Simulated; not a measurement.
B20 (FeSi-type) RuSi, treated with HSE06 (PAW).

Settings: plane-wave cutoff 500 eV, 6×6×6 k mesh, Fermi–Dirac smearing 0.05 eV, no spin polarisation, scalar-relativistic PAW data made under PBE.

Cell (relaxed with r²SCAN):

Space group P2₁3 (No. 198); a = 4.7048 Å, b = 4.7048 Å, c = 4.7048 Å, α = 90.00°, β = 90.00°, γ = 90.00°

```csv
atom,site,symmetry,x,y,z
Si,4a,.3.,0.8376,0.8376,0.8376
Ru,4a,.3.,0.1294,0.1294,0.1294
```

Question: Estimate the band gap that the calculation returns.

Answer: 
* **band gap**: 0.79 eV (on the SCF k mesh)

Measured, for comparison: band gap 0.28 ± 0.03 eV (temperature not stated, not corrected to a static lattice, resistivity; middle of the range; as tabulated in Tomczak (2018), arXiv:1802.07220).

Note: exact exchange on metals is sensitive to the k mesh and can open a false gap; cell and atoms aren't relaxed at this level (largest force component 0.09 eV/Å, pressure -3.9 GPa).

Spin–orbit coupling is not included.

The computed numbers hold no vibrational or temperature effects.

It cost around 6 core-minutes (rough) of CPU time.

The program is an electronic-structure code.
